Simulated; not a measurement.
**Data sheet: MnPt (DFT)**

MnPt:
```xyz
4
Lattice="3.8923 0.0000 0.0000 0.0000 3.8923 0.0000 0.0000 0.0000 3.6834" Properties=species:S:1:pos:R:3 pbc="T T T"
Mn     0.0000     0.0000     0.0000
Mn     1.9462     1.9462     0.0000
Pt     1.9462     0.0000     1.8417
Pt     0.0000     1.9462     1.8417
```
The run is spin-polarised; directions of the spins, atom by atom: ↑ ↓ 0 0.

Space group P4/mmm (No. 123), L1₀ or tetragonal B2; conventional cell a = 2.752 Å, b = 2.752 Å, c = 3.683 Å, α = 90.00°, β = 90.00°, γ = 90.00°.

Method: PBEsol (plane waves, PAW). The cell and atoms are relaxed at this level. Other levels are named where they apply.

**Cell and energy**

```json
{
  "volume_per_atom": "13.95 Å³",
  "density": "14.88 g/cm³",
  "Formation energy from the elements (no fitted shifts)": "-380 meV/atom"
}
```

**Electronic structure**

```json
{
 "electronic_character": "metallic (no gap)",
 "Density of states at the Fermi level": "0.13 states/eV per atom (mean over ±0.08 eV)"
}
```

**Magnetism**

```json
{
  "magnetic_order": "antiferromagnetic",
  "net_moment": "0.00 μB per atom"
}
```

**Mechanics**

```json
{
 "Bulk modulus (Birch–Murnaghan fit)": "204 GPa",
 "Pressure derivative B′": "5.1"
}
```

Measured values beside these (the calculation is for a static lattice, so differences also hold thermal and zero-point effects unless the basis says static lattice):

| quantity | measured | PBEsol | basis and source |
|---|---|---|---|
| ΔH_f (eV/atom) | -0.56 | -0.38 | room temperature; 298 K; as given in Amanda Wang, Ryan Kingsbury, Matthew McDermott et al., Scientific Reports (2021), doi:10.1038/s41598-021-94550-5 |

The start of the workflow was typed in or built on a structure type; the Crystallography Open Database files this formula in space group No. 123, but the cells were not matched. Whether it is the stable phase at ambient conditions was not checked. The cell was relaxed with PBEsol under the symmetry of its start, as lowered by the spin order; whether a distortion lowers the energy is not shown. Spin order of the final state: antiferromagnetic, chosen from 5 collinear starts compared on coarse meshes (ties went to the first, and starts can fall back to one state), not a proven ground state. Point labels and valley counts follow the cell and symmetry of the run, lower than the named group. Axis ratios of metals converge slowly with the k-mesh, so a and c are less sure than the volume. The references are the lowest solids computed at this level, not always the standard phases. Scalar-relativistic: spin–orbit coupling is off unless named, which matters more the heavier the elements.

Potentials: the earlier of the program's two PAW sets. The files were generated under PBE; for other functionals the program regenerates the frozen cores, and for LDA and PBEsol the local potential too.
